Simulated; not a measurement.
PbCl₂ (Pnma, No. 62)

The numbers are results of PBEsol (PAW), not measurements.

Numerical settings: plane-wave cutoff 500 eV, 8×4×4 k mesh (along the axes of the cell as run), gaussian smearing 0.02 eV, scalar-relativistic PAW data made under PBE.

Cell (relaxed at this level):

```xyz
12
Lattice="4.4855 0.0000 0.0000 0.0000 7.5473 0.0000 0.0000 0.0000 9.0726" Properties=species:S:1:pos:R:3 pbc="T T T"
Pb     1.1214     5.5610     5.3858
Pb     1.1214     1.7873     8.2231
Pb     3.3641     1.9863     3.6868
Pb     3.3641     5.7600     0.8495
Cl     1.1214     4.8421     8.3575
Cl     1.1214     1.0684     5.2514
Cl     3.3641     2.7052     0.7151
Cl     3.3641     6.4789     3.8212
Cl     1.1214     3.9006     3.0933
Cl     1.1214     0.1269     1.4430
Cl     3.3641     3.6467     5.9793
Cl     3.3641     7.4204     7.6295
```

For PbCl₂ (Pnma, No. 62), the band gap comes out as 3.78 eV (on the SCF k mesh).

Measured, for comparison: band gap 4.86 eV (temperature not stated, no zero-point or thermal correction; as tabulated in Jishi et al. (2016), arXiv:1606.03425).

Spin–orbit coupling is not included; with these elements it can move the gap by several tenths of an eV or more.

The computed numbers hold no vibrational or temperature effects.

The result took around 11 core-minutes (rough).
